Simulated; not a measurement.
Chalcopyrite AgAlSe2 was calculated with BLYP (plane waves, PAW).

Settings: plane-wave cutoff 520 eV, 8×8×8 k mesh, Fermi–Dirac smearing 0.01 eV, no spin polarisation, scalar-relativistic PAW data made under PBE.

Shape and atoms are relaxed at each volume.

The direct gap at Γ against volume; x = 100 ln(V/26.699 Å³). One gap is withheld.

```tsv
V (Å³/atom)	x	gap (eV)
25.631	-4.08	?
26.165	-2.02	1.053
26.699	0.00	0.996
27.233	1.98	0.944
27.767	3.92	0.893
```

**Question.** Fit a straight line to the rows shown, give the volume deformation potential and predict the withheld gap.

**Answer.** Means of the 4 rows: x̄ = 0.970, ȳ = 0.9715 eV. Σ(x − x̄)(y − ȳ) = -0.5268 and Σ(x − x̄)² = 19.604, so the slope is -0.0269 eV per unit of x, and dE_g/d ln V = -2.7 eV. At x = -4.08: 0.9715 + (-0.0269) × (-4.08 − (0.970)) = 1.107 eV. The run gives 1.113 eV, 0.006 eV above the line.

Measured, for comparison: band gap 2.55 eV (temperature not stated, not corrected to a static lattice, direct or pseudo-direct at Γ; as tabulated in Ghosh et al. (2024), arXiv:2401.16805).

Spin–orbit coupling is not included.

Note: the cell is over a tenth larger than the published one: the level's own overestimate first of all, though another phase or state, or a fault of the published cell, is possible; the bulk modulus comes from volumes at which shape and atoms were relaxed.

The program is an electronic-structure code.
